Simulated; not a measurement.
Consider the following.

InSb:
```xyz
2
Lattice="0.0000 3.2787 3.2787 3.2787 0.0000 3.2787 3.2787 3.2787 0.0000" Properties=species:S:1:pos:R:3 pbc="T T T"
In     0.0000     0.0000     0.0000
Sb     4.9181     4.9181     4.9181
```

This is the r²SCAN-relaxed structure.

**Question.** All from r²SCAN in a plane-wave PAW code, unless another level is named. Estimate the HSE06 gap on the r²SCAN cell.

**Answer.** 0.26 eV (a hybrid on a coarse mesh can open a false gap in a semimetal).

**Question.** Predict the formation energy from the elements (no fitted shifts).

**Answer.** -0.25 eV/atom.

**Question.** Predict the gap with spin–orbit coupling.

**Answer.** none (metallic).

Space group F-43m (zinc blende). Symmetry was held in the r²SCAN relaxation. The measured gap is 0.26 eV (E0, Γ; static lattice; as given in arXiv:2302.06325), which this level misses. The references are the lowest solids computed at this level, not always the standard phases. Spin–orbit coupling is left out wherever it is not named.

Potentials: the earlier of the program's two PAW sets. The files were generated under PBE; for other functionals the program regenerates the frozen cores, and for LDA and PBEsol the local potential too.
